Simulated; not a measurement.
# CHSi (doublet): inputs that go wrong at distance C2–H3 = 2.880 Å, part 2 of 2

Gaussian basis; the settings change from run to run.

**4. Try 3**

Contents of in.yaml:

```yaml
crystal:
  periodic: [false, false, false]
  atoms:
    - {symbol: Si, position_ang: [0.000000, 0.000000, -3.933664]}
    - {symbol: C, position_ang: [0.000000, 0.000000, -0.754336]}
    - {symbol: H, position_ang: [0.000000, 0.000000, 4.688000]}
basis:
  gaussian: {orbitals: 6-31G}
magnetization: {spin_polarized: false, initial_magnetization: 1}
correlation: {method: ccsdt, electrons: valence}
scf: {lower_state_search: off}
output: {forces: true}
```

On the command line:

```sh
> dft run in.yaml --threads 1 --pin off --events-out ev --progress --plain --max-ram 2393MiB
```

Output:

```text
Functional definition: HF
  name "HF"
  cite "Fock, Z. Phys. 61, 126 (1930) doi:10.1007/BF01340294"
  parent pbe
  exchange = exact_x
  correlation = 0
these checks for a lower state are left out or cut short: starts, cluster_reference, orbital_swaps, neighbouring_geometries, increment
484 factors; integrals over basis functions are off by at most 6.0e-8 eV
mean field evaluation 1: about -8886.2550 eV, gradient 1.3e1 eV
mean field evaluation 2: about -8886.2549 eV, gradient 1.3e1 eV
mean field evaluation 4: about -8882.0593 eV, gradient 1.2e1 eV
mean field evaluation 8: about -8886.9451 eV, gradient 1.2e1 eV
mean field evaluation 16: about -8890.7244 eV, gradient 9.2e-1 eV
mean field -8890.77697747 eV, -326.7300275368 hartree, gradient 6.9e-6 eV, S^2 0.750000; 0 other end points of the search recorded, 0 dependent functions left out
6 core orbitals not correlated: weight in the atoms' cores, before any rotation towards them, 1.000 or more for the frozen orbitals, at most 0.000 for the correlated occupied ones
reference -8890.77697747 eV, -326.7300275368 hartree; 5, 4 occupied and 13, 14 virtual orbitals, 484 factors
second order -8.55328041 eV of doubles, -0.01778361 eV of singles
cycle   1  -3.97979745 eV  change    -1.5e0 eV  update   1.9e-1
cycle   2  -5.05081586 eV  change    -1.1e0 eV  update   1.7e-1
cycle   3  -5.86681946 eV  change   -8.2e-1 eV  update   1.5e-1
cycle   4  -6.50970065 eV  change   -6.4e-1 eV  update   1.4e-1
cycle   5  -7.02240595 eV  change   -5.1e-1 eV  update   1.2e-1
cycle   6  -7.43200849 eV  change   -4.1e-1 eV  update   1.0e-1
cycle   7  -7.75835943 eV  change   -3.3e-1 eV  update   8.8e-2
cycle   8  -8.01752175 eV  change   -2.6e-1 eV  update   7.5e-2
cycle   9  -8.22292303 eV  change   -2.1e-1 eV  update   6.5e-2
cycle  10  -8.38575051 eV  change   -1.6e-1 eV  update   5.6e-2
cycle  11  -9.03233995 eV  change   -6.5e-1 eV  update   4.9e-2
cycle  12  -8.76330812 eV  change    2.7e-1 eV  update   2.9e-2
cycle  13  -8.84758295 eV  change   -8.4e-2 eV  update   3.6e-2
cycle  14  -8.59915101 eV  change    2.5e-1 eV  update   3.2e-2
cycle  15  -8.74359034 eV  change   -1.4e-1 eV  update   4.6e-2
cycle  16  -8.84074619 eV  change   -9.7e-2 eV  update   3.7e-2
cycle  17  -8.77128685 eV  change    6.9e-2 eV  update   2.9e-2
cycle  18  -8.86931103 eV  change   -9.8e-2 eV  update   3.6e-2
cycle  19  -8.90861137 eV  change   -3.9e-2 eV  update   3.1e-2
cycle  20  -9.46062038 eV  change   -5.5e-1 eV  update   2.9e-2
cycle  21  -9.19649915 eV  change    2.6e-1 eV  update   3.2e-2
cycle  22  -9.24547324 eV  change   -4.9e-2 eV  update   1.6e-2
cycle  23  -9.24846066 eV  change   -3.0e-3 eV  update   1.8e-2
cycle  24  -9.28085991 eV  change   -3.2e-2 eV  update   1.4e-2
cycle  25  -9.29285604 eV  change   -1.2e-2 eV  update   1.2e-2
cycle  26  -9.28215699 eV  change    1.1e-2 eV  update   1.1e-2
cycle  27  -9.36265716 eV  change   -8.1e-2 eV  update   1.1e-2
cycle  28  -9.36736003 eV  change   -4.7e-3 eV  update   6.7e-3
cycle  29  -9.36295418 eV  change    4.4e-3 eV  update   6.5e-3
cycle  30  -9.38914332 eV  change   -2.6e-2 eV  update   6.3e-3
cycle  31  -9.38125023 eV  change    7.9e-3 eV  update   6.2e-3
cycle  32  -9.38518349 eV  change   -3.9e-3 eV  update   6.2e-3
cycle  33  -9.38531786 eV  change   -1.3e-4 eV  update   6.2e-3
cycle  34  -9.38113388 eV  change    4.2e-3 eV  update   6.2e-3
cycle  35  -9.39040519 eV  change   -9.3e-3 eV  update   6.2e-3
cycle  36  -9.39139072 eV  change   -9.9e-4 eV  update   6.1e-3
cycle  37  -9.39633122 eV  change   -4.9e-3 eV  update   6.1e-3
cycle  38  -9.39500501 eV  change    1.3e-3 eV  update   6.1e-3
cycle  39  -9.39575149 eV  change   -7.5e-4 eV  update   6.1e-3
cycle  40  -9.39247042 eV  change    3.3e-3 eV  update   6.1e-3
cycle  41  -9.39311996 eV  change   -6.5e-4 eV  update   6.0e-3
cycle  42  -9.39726921 eV  change   -4.1e-3 eV  update   6.0e-3
cycle  43  -9.39773891 eV  change   -4.7e-4 eV  update   5.9e-3
cycle  44  -9.40040607 eV  change   -2.7e-3 eV  update   5.8e-3
cycle  45  -9.38574386 eV  change    1.5e-2 eV  update   5.8e-3
cycle  46  -9.38494227 eV  change    8.0e-4 eV  update   5.7e-3
cycle  47  -9.37607848 eV  change    8.9e-3 eV  update   5.7e-3
cycle  48  -9.37406937 eV  change    2.0e-3 eV  update   5.6e-3
cycle  49  -9.36807244 eV  change    6.0e-3 eV  update   5.5e-3
cycle  50  -9.35349809 eV  change    1.5e-2 eV  update   5.5e-3
cycle  51  -9.35309938 eV  change    4.0e-4 eV  update   5.4e-3
cycle  52  -9.33195082 eV  change    2.1e-2 eV  update   5.5e-3
cycle  53  -9.36723770 eV  change   -3.5e-2 eV  update   5.9e-3
cycle  54  -9.36621614 eV  change    1.0e-3 eV  update   5.5e-3
cycle  55  -9.37361414 eV  change   -7.4e-3 eV  update   5.4e-3
cycle  56  -9.34292696 eV  change    3.1e-2 eV  update   5.6e-3
cycle  57  -9.36997180 eV  change   -2.7e-2 eV  update   5.5e-3
cycle  58  -9.37692194 eV  change   -7.0e-3 eV  update   5.7e-3
cycle  59  -9.39318270 eV  change   -1.6e-2 eV  update   5.9e-3
cycle  60  -9.37638204 eV  change    1.7e-2 eV  update   6.0e-3
cycle  61  -9.38972124 eV  change   -1.3e-2 eV  update   6.2e-3
cycle  62  -9.38963571 eV  change    8.6e-5 eV  update   5.7e-3
cycle  63  -9.38782173 eV  change    1.8e-3 eV  update   5.7e-3
cycle  64  -9.38478316 eV  change    3.0e-3 eV  update   5.7e-3
cycle  65  -9.37528496 eV  change    9.5e-3 eV  update   5.7e-3
cycle  66  -9.35544077 eV  change    2.0e-2 eV  update   5.5e-3
cycle  67  -9.35123070 eV  change    4.2e-3 eV  update   5.4e-3
cycle  68  -9.35429178 eV  change   -3.1e-3 eV  update   5.3e-3
cycle  69  -9.37995884 eV  change   -2.6e-2 eV  update   5.4e-3
cycle  70  -9.37906826 eV  change    8.9e-4 eV  update   6.2e-3
cycle  71  -9.37657993 eV  change    2.5e-3 eV  update   5.4e-3
cycle  72  -9.36940223 eV  change    7.2e-3 eV  update   5.5e-3
cycle  73  -9.37101775 eV  change   -1.6e-3 eV  update   5.4e-3
cycle  74  -9.37417358 eV  change   -3.2e-3 eV  update   5.4e-3
cycle  75  -9.35989934 eV  change    1.4e-2 eV  update   5.5e-3
cycle  76  -9.35952353 eV  change    3.8e-4 eV  update   5.3e-3
cycle  77  -9.36011848 eV  change   -5.9e-4 eV  update   5.3e-3
cycle  78  -9.35383712 eV  change    6.3e-3 eV  update   5.3e-3
cycle  79  -9.34985101 eV  change    4.0e-3 eV  update   5.3e-3
cycle  80  -9.35633775 eV  change   -6.5e-3 eV  update   5.3e-3
cycle  81  -9.35540427 eV  change    9.3e-4 eV  update   5.2e-3
cycle  82  -9.35479089 eV  change    6.1e-4 eV  update   5.3e-3
cycle  83  -9.36196731 eV  change   -7.2e-3 eV  update   5.3e-3
cycle  84  -9.36178927 eV  change    1.8e-4 eV  update   5.2e-3
cycle  85  -9.36231874 eV  change   -5.3e-4 eV  update   5.2e-3
cycle  86  -9.36073247 eV  change    1.6e-3 eV  update   5.2e-3
cycle  87  -9.36223160 eV  change   -1.5e-3 eV  update   5.2e-3
cycle  88  -9.35926236 eV  change    3.0e-3 eV  update   5.2e-3
cycle  89  -9.37028851 eV  change   -1.1e-2 eV  update   5.2e-3
cycle  90  -9.36412652 eV  change    6.2e-3 eV  update   5.6e-3
cycle  91  -9.35291785 eV  change    1.1e-2 eV  update   5.3e-3
cycle  92  -9.36685832 eV  change   -1.4e-2 eV  update   5.2e-3
cycle  93  -9.38152150 eV  change   -1.5e-2 eV  update   5.4e-3
cycle  94  -9.38791648 eV  change   -6.4e-3 eV  update   5.7e-3
cycle  95  -9.39178230 eV  change   -3.9e-3 eV  update   6.1e-3
cycle  96  -9.38506996 eV  change    6.7e-3 eV  update   6.2e-3
cycle  97  -9.36419819 eV  change    2.1e-2 eV  update   6.1e-3
cycle  98  -9.35873598 eV  change    5.5e-3 eV  update   5.2e-3
cycle  99  -9.36113977 eV  change   -2.4e-3 eV  update   5.2e-3
cycle 100  -9.35871718 eV  change    2.4e-3 eV  update   5.2e-3
cycle 101  -9.36435992 eV  change   -5.6e-3 eV  update   5.2e-3
cycle 102  -9.36436705 eV  change   -7.1e-6 eV  update   5.2e-3
cycle 103  -9.36198347 eV  change    2.4e-3 eV  update   5.2e-3
cycle 104  -9.36227722 eV  change   -2.9e-4 eV  update   5.2e-3
cycle 105  -9.35652972 eV  change    5.7e-3 eV  update   5.2e-3
cycle 106  -9.35239229 eV  change    4.1e-3 eV  update   5.2e-3
cycle 107  -9.35460695 eV  change   -2.2e-3 eV  update   5.2e-3
cycle 108  -9.36367641 eV  change   -9.1e-3 eV  update   5.2e-3
cycle 109  -9.36156401 eV  change    2.1e-3 eV  update   5.2e-3
cycle 110  -9.36351475 eV  change   -2.0e-3 eV  update   5.2e-3
cycle 111  -9.36618929 eV  change   -2.7e-3 eV  update   5.2e-3
cycle 112  -9.36453900 eV  change    1.7e-3 eV  update   5.2e-3
cycle 113  -9.35928347 eV  change    5.3e-3 eV  update   5.2e-3
cycle 114  -9.36247753 eV  change   -3.2e-3 eV  update   5.2e-3
cycle 115  -9.36344765 eV  change   -9.7e-4 eV  update   5.2e-3
cycle 116  -9.36385037 eV  change   -4.0e-4 eV  update   5.2e-3
cycle 117  -9.36068457 eV  change    3.2e-3 eV  update   5.2e-3
cycle 118  -9.35896560 eV  change    1.7e-3 eV  update   5.1e-3
cycle 119  -9.36121631 eV  change   -2.3e-3 eV  update   5.2e-3
cycle 120  -9.36032666 eV  change    8.9e-4 eV  update   5.1e-3
cycle 121  -9.36103712 eV  change   -7.1e-4 eV  update   5.1e-3
cycle 122  -9.35960791 eV  change    1.4e-3 eV  update   5.1e-3
cycle 123  -9.36980575 eV  change   -1.0e-2 eV  update   5.1e-3
cycle 124  -9.34834541 eV  change    2.1e-2 eV  update   5.3e-3
cycle 125  -9.34876670 eV  change   -4.2e-4 eV  update   5.3e-3
cycle 126  -9.35524601 eV  change   -6.5e-3 eV  update   5.3e-3
cycle 127  -9.34918140 eV  change    6.1e-3 eV  update   5.2e-3
cycle 128  -9.34860653 eV  change    5.7e-4 eV  update   5.2e-3
cycle 129  -9.37580550 eV  change   -2.7e-2 eV  update   5.3e-3
cycle 130  -9.36001374 eV  change    1.6e-2 eV  update   5.5e-3
cycle 131  -9.35895191 eV  change    1.1e-3 eV  update   5.1e-3
cycle 132  -9.35786913 eV  change    1.1e-3 eV  update   5.1e-3
cycle 133  -9.35851354 eV  change   -6.4e-4 eV  update   5.1e-3
cycle 134  -9.35308276 eV  change    5.4e-3 eV  update   5.1e-3
cycle 135  -9.36083233 eV  change   -7.7e-3 eV  update   5.2e-3
cycle 136  -9.35673547 eV  change    4.1e-3 eV  update   5.1e-3
cycle 137  -9.35891450 eV  change   -2.2e-3 eV  update   5.1e-3
cycle 138  -9.36002874 eV  change   -1.1e-3 eV  update   5.1e-3
cycle 139  -9.36051271 eV  change   -4.8e-4 eV  update   5.1e-3
cycle 140  -9.35068573 eV  change    9.8e-3 eV  update   5.1e-3
cycle 141  -9.35804669 eV  change   -7.4e-3 eV  update   5.1e-3
cycle 142  -9.36760414 eV  change   -9.6e-3 eV  update   5.1e-3
cycle 143  -9.36631735 eV  change    1.3e-3 eV  update   5.2e-3
cycle 144  -9.35752965 eV  change    8.8e-3 eV  update   5.2e-3
cycle 145  -9.34024378 eV  change    1.7e-2 eV  update   5.1e-3
cycle 146  -9.35477139 eV  change   -1.5e-2 eV  update   5.5e-3
cycle 147  -9.35615605 eV  change   -1.4e-3 eV  update   5.1e-3
cycle 148  -9.35102069 eV  change    5.1e-3 eV  update   5.1e-3
cycle 149  -9.35362665 eV  change   -2.6e-3 eV  update   5.2e-3
cycle 150  -9.34976696 eV  change    3.9e-3 eV  update   5.1e-3
cycle 151  -9.35623508 eV  change   -6.5e-3 eV  update   5.1e-3
cycle 152  -9.35606208 eV  change    1.7e-4 eV  update   5.0e-3
cycle 153  -9.35218603 eV  change    3.9e-3 eV  update   5.0e-3
cycle 154  -9.35108453 eV  change    1.1e-3 eV  update   5.0e-3
cycle 155  -9.35990339 eV  change   -8.8e-3 eV  update   5.0e-3
cycle 156  -9.36162530 eV  change   -1.7e-3 eV  update   5.1e-3
cycle 157  -9.36654179 eV  change   -4.9e-3 eV  update   5.2e-3
cycle 158  -9.36416068 eV  change    2.4e-3 eV  update   5.1e-3
cycle 159  -9.36097999 eV  change    3.2e-3 eV  update   5.1e-3
cycle 160  -9.35318622 eV  change    7.8e-3 eV  update   5.1e-3
cycle 161  -9.35666449 eV  change   -3.5e-3 eV  update   5.0e-3
cycle 162  -9.35592097 eV  change    7.4e-4 eV  update   5.0e-3
cycle 163  -9.35471407 eV  change    1.2e-3 eV  update   5.0e-3
cycle 164  -9.36063609 eV  change   -5.9e-3 eV  update   5.0e-3
cycle 165  -9.35120597 eV  change    9.4e-3 eV  update   5.0e-3
cycle 166  -9.35319673 eV  change   -2.0e-3 eV  update   5.0e-3
cycle 167  -9.35433526 eV  change   -1.1e-3 eV  update   5.0e-3
cycle 168  -9.35148047 eV  change    2.9e-3 eV  update   5.0e-3
cycle 169  -9.35169667 eV  change   -2.2e-4 eV  update   5.0e-3
cycle 170  -9.35678541 eV  change   -5.1e-3 eV  update   4.9e-3
cycle 171  -9.35841137 eV  change   -1.6e-3 eV  update   5.0e-3
cycle 172  -9.35333360 eV  change    5.1e-3 eV  update   5.0e-3
cycle 173  -9.35525527 eV  change   -1.9e-3 eV  update   5.0e-3
cycle 174  -9.34989139 eV  change    5.4e-3 eV  update   5.0e-3
cycle 175  -9.34916769 eV  change    7.2e-4 eV  update   4.9e-3
cycle 176  -9.34982090 eV  change   -6.5e-4 eV  update   4.9e-3
cycle 177  -9.35151968 eV  change   -1.7e-3 eV  update   4.9e-3
cycle 178  -9.35082766 eV  change    6.9e-4 eV  update   4.9e-3
cycle 179  -9.35077371 eV  change    5.4e-5 eV  update   4.9e-3
cycle 180  -9.35247230 eV  change   -1.7e-3 eV  update   4.9e-3
cycle 181  -9.35248976 eV  change   -1.7e-5 eV  update   4.9e-3
cycle 182  -9.35194952 eV  change    5.4e-4 eV  update   4.9e-3
cycle 183  -9.35219858 eV  change   -2.5e-4 eV  update   4.9e-3
cycle 184  -9.35077104 eV  change    1.4e-3 eV  update   4.9e-3
cycle 185  -9.35151202 eV  change   -7.4e-4 eV  update   4.9e-3
cycle 186  -9.35695615 eV  change   -5.4e-3 eV  update   4.9e-3
cycle 187  -9.35453961 eV  change    2.4e-3 eV  update   4.9e-3
cycle 188  -9.34787751 eV  change    6.7e-3 eV  update   4.9e-3
cycle 189  -9.34639322 eV  change    1.5e-3 eV  update   4.9e-3
cycle 190  -9.34558545 eV  change    8.1e-4 eV  update   4.9e-3
cycle 191  -9.34606166 eV  change   -4.8e-4 eV  update   4.9e-3
cycle 192  -9.34734720 eV  change   -1.3e-3 eV  update   4.9e-3
cycle 193  -9.34602764 eV  change    1.3e-3 eV  update   4.9e-3
cycle 194  -9.34352868 eV  change    2.5e-3 eV  update   4.9e-3
cycle 195  -9.34459140 eV  change   -1.1e-3 eV  update   4.9e-3
cycle 196  -9.35099169 eV  change   -6.4e-3 eV  update   4.9e-3
cycle 197  -9.35006026 eV  change    9.3e-4 eV  update   4.9e-3
cycle 198  -9.36091517 eV  change   -1.1e-2 eV  update   4.9e-3
cycle 199  -9.38016994 eV  change   -1.9e-2 eV  update   4.8e-3
cycle 200  -9.36781970 eV  change    1.2e-2 eV  update   5.2e-3
cycle 201  -9.36645391 eV  change    1.4e-3 eV  update   4.9e-3
cycle 202  -9.37364836 eV  change   -7.2e-3 eV  update   5.0e-3
cycle 203  -9.37839948 eV  change   -4.8e-3 eV  update   5.1e-3
cycle 204  -9.35983473 eV  change    1.9e-2 eV  update   5.2e-3
cycle 205  -9.35524617 eV  change    4.6e-3 eV  update   4.7e-3
cycle 206  -9.35619900 eV  change   -9.5e-4 eV  update   4.7e-3
cycle 207  -9.35464995 eV  change    1.5e-3 eV  update   4.7e-3
cycle 208  -9.35634113 eV  change   -1.7e-3 eV  update   4.7e-3
cycle 209  -9.35618016 eV  change    1.6e-4 eV  update   4.7e-3
cycle 210  -9.35582141 eV  change    3.6e-4 eV  update   4.7e-3
cycle 211  -9.35716584 eV  change   -1.3e-3 eV  update   4.7e-3
cycle 212  -9.35921431 eV  change   -2.0e-3 eV  update   4.7e-3
cycle 213  -9.36095045 eV  change   -1.7e-3 eV  update   4.7e-3
cycle 214  -9.36059108 eV  change    3.6e-4 eV  update   4.7e-3
cycle 215  -9.35914218 eV  change    1.4e-3 eV  update   4.7e-3
cycle 216  -9.35799015 eV  change    1.2e-3 eV  update   4.7e-3
cycle 217  -9.35661470 eV  change    1.4e-3 eV  update   4.8e-3
cycle 218  -9.35856135 eV  change   -1.9e-3 eV  update   4.8e-3
cycle 219  -9.35807543 eV  change    4.9e-4 eV  update   4.7e-3
cycle 220  -9.35838432 eV  change   -3.1e-4 eV  update   4.7e-3
cycle 221  -9.36035949 eV  change   -2.0e-3 eV  update   4.7e-3
cycle 222  -9.36155470 eV  change   -1.2e-3 eV  update   4.7e-3
cycle 223  -9.36245743 eV  change   -9.0e-4 eV  update   4.7e-3
cycle 224  -9.36228898 eV  change    1.7e-4 eV  update   4.7e-3
cycle 225  -9.36153063 eV  change    7.6e-4 eV  update   4.7e-3
cycle 226  -9.36135325 eV  change    1.8e-4 eV  update   4.8e-3
cycle 227  -9.35941945 eV  change    1.9e-3 eV  update   4.7e-3
cycle 228  -9.36042534 eV  change   -1.0e-3 eV  update   4.8e-3
cycle 229  -9.35956341 eV  change    8.6e-4 eV  update   4.7e-3
cycle 230  -9.35912687 eV  change    4.4e-4 eV  update   4.7e-3
cycle 231  -9.35806465 eV  change    1.1e-3 eV  update   4.7e-3
cycle 232  -9.35688106 eV  change    1.2e-3 eV  update   4.7e-3
cycle 233  -9.35708971 eV  change   -2.1e-4 eV  update   4.6e-3
cycle 234  -9.35683017 eV  change    2.6e-4 eV  update   4.6e-3
cycle 235  -9.35670795 eV  change    1.2e-4 eV  update   4.6e-3
cycle 236  -9.35677754 eV  change   -7.0e-5 eV  update   4.6e-3
cycle 237  -9.35662354 eV  change    1.5e-4 eV  update   4.6e-3
cycle 238  -9.35786877 eV  change   -1.2e-3 eV  update   4.6e-3
cycle 239  -9.36279699 eV  change   -4.9e-3 eV  update   4.6e-3
cycle 240  -9.36434771 eV  change   -1.6e-3 eV  update   4.6e-3
cycle 241  -9.35988892 eV  change    4.5e-3 eV  update   4.6e-3
cycle 242  -9.36004346 eV  change   -1.5e-4 eV  update   4.6e-3
cycle 243  -9.35936292 eV  change    6.8e-4 eV  update   4.6e-3
cycle 244  -9.35942268 eV  change   -6.0e-5 eV  update   4.5e-3
cycle 245  -9.36158903 eV  change   -2.2e-3 eV  update   4.5e-3
cycle 246  -9.36066958 eV  change    9.2e-4 eV  update   4.5e-3
cycle 247  -9.35772454 eV  change    2.9e-3 eV  update   4.5e-3
cycle 248  -9.35767090 eV  change    5.4e-5 eV  update   4.5e-3
cycle 249  -9.35271893 eV  change    5.0e-3 eV  update   4.5e-3
cycle 250  -9.35632410 eV  change   -3.6e-3 eV  update   4.5e-3
cycle 251  -9.35555245 eV  change    7.7e-4 eV  update   4.5e-3
cycle 252  -9.35608627 eV  change   -5.3e-4 eV  update   4.5e-3
cycle 253  -9.35593051 eV  change    1.6e-4 eV  update   4.6e-3
cycle 254  -9.35648284 eV  change   -5.5e-4 eV  update   4.5e-3
cycle 255  -9.35474060 eV  change    1.7e-3 eV  update   4.5e-3
cycle 256  -9.35549401 eV  change   -7.5e-4 eV  update   4.5e-3
cycle 257  -9.35784990 eV  change   -2.4e-3 eV  update   4.4e-3
cycle 258  -9.34879289 eV  change    9.1e-3 eV  update   4.4e-3
cycle 259  -9.34382967 eV  change    5.0e-3 eV  update   4.5e-3
cycle 260  -9.35250673 eV  change   -8.7e-3 eV  update   4.6e-3
cycle 261  -9.35024492 eV  change    2.3e-3 eV  update   4.4e-3
cycle 262  -9.34692621 eV  change    3.3e-3 eV  update   4.4e-3
cycle 263  -9.35025843 eV  change   -3.3e-3 eV  update   4.5e-3
cycle 264  -9.34556020 eV  change    4.7e-3 eV  update   4.5e-3
cycle 265  -9.34942337 eV  change   -3.9e-3 eV  update   4.5e-3
cycle 266  -9.34526956 eV  change    4.2e-3 eV  update   4.5e-3
cycle 267  -9.34480811 eV  change    4.6e-4 eV  update   4.4e-3
cycle 268  -9.34448084 eV  change    3.3e-4 eV  update   4.5e-3
cycle 269  -9.34506902 eV  change   -5.9e-4 eV  update   4.5e-3
cycle 270  -9.34422440 eV  change    8.4e-4 eV  update   4.4e-3
cycle 271  -9.34705768 eV  change   -2.8e-3 eV  update   4.4e-3
cycle 272  -9.34717344 eV  change   -1.2e-4 eV  update   4.4e-3
cycle 273  -9.34796146 eV  change   -7.9e-4 eV  update   4.4e-3
cycle 274  -9.35041925 eV  change   -2.5e-3 eV  update   4.3e-3
cycle 275  -9.34978015 eV  change    6.4e-4 eV  update   4.2e-3
cycle 276  -9.34914933 eV  change    6.3e-4 eV  update   4.1e-3
cycle 277  -9.34952108 eV  change   -3.7e-4 eV  update   4.0e-3
cycle 278  -9.34806265 eV  change    1.5e-3 eV  update   4.0e-3
cycle 279  -9.34094029 eV  change    7.1e-3 eV  update   4.0e-3
cycle 280  -9.34597450 eV  change   -5.0e-3 eV  update   4.1e-3
cycle 281  -9.34657784 eV  change   -6.0e-4 eV  update   4.0e-3
cycle 282  -9.34793797 eV  change   -1.4e-3 eV  update   4.0e-3
cycle 283  -9.34531832 eV  change    2.6e-3 eV  update   4.0e-3
cycle 284  -9.34897518 eV  change   -3.7e-3 eV  update   4.0e-3
cycle 285  -9.34974292 eV  change   -7.7e-4 eV  update   4.0e-3
cycle 286  -9.34993261 eV  change   -1.9e-4 eV  update   3.9e-3
cycle 287  -9.35006408 eV  change   -1.3e-4 eV  update   3.9e-3
cycle 288  -9.35006509 eV  change   -1.0e-6 eV  update   3.9e-3
cycle 289  -9.34984360 eV  change    2.2e-4 eV  update   3.9e-3
cycle 290  -9.34852040 eV  change    1.3e-3 eV  update   3.9e-3
cycle 291  -9.34836728 eV  change    1.5e-4 eV  update   3.9e-3
cycle 292  -9.34743540 eV  change    9.3e-4 eV  update   3.8e-3
cycle 293  -9.34605529 eV  change    1.4e-3 eV  update   3.8e-3
cycle 294  -9.34486476 eV  change    1.2e-3 eV  update   3.9e-3
cycle 295  -9.34753114 eV  change   -2.7e-3 eV  update   3.9e-3
cycle 296  -9.34688792 eV  change    6.4e-4 eV  update   3.8e-3
cycle 297  -9.34938602 eV  change   -2.5e-3 eV  update   3.8e-3
cycle 298  -9.35071784 eV  change   -1.3e-3 eV  update   3.7e-3
cycle 299  -9.35355191 eV  change   -2.8e-3 eV  update   3.7e-3
Error: not converged in 300 cycles: update norm 3.738e-3, energy change 3.020e-3 eV, smallest ratio of the change in the update to the step in singles and doubles: 5.5e-3
```

Run time: 15 s. Hardware: 1 thread of Arm Neoverse V1, shared host.

**Diagnosis.** The run did not converge. The coordinates are scaled by the bohr-ångström factor. The shortest distance is 3.18 Å, against 1.68 Å in the geometry of step 1. Fix: restore the coordinates in ångström.

**5. How the runs ended**

The summary covers parts 1 to 2.

| try | level | ended | cause | time |
| --- | --- | --- | --- | --- |
| 1 | NEVPT2(1,2)/def2-SVP | stopped by an error | 3 states are sought, and the space of determinants holds 2 states of this symmetry and spin | 0.93 s |
| 2 | 'ccsdtqp'/6-31G | refused | the method's name isn't one that the program knows | 0.03 s |
| 3 | CCSDT on ROHF/6-31G | not converged | the coordinates are scaled by the bohr-ångström factor | 15 s |

1 stopped by an error, 1 refused, 1 not converged.
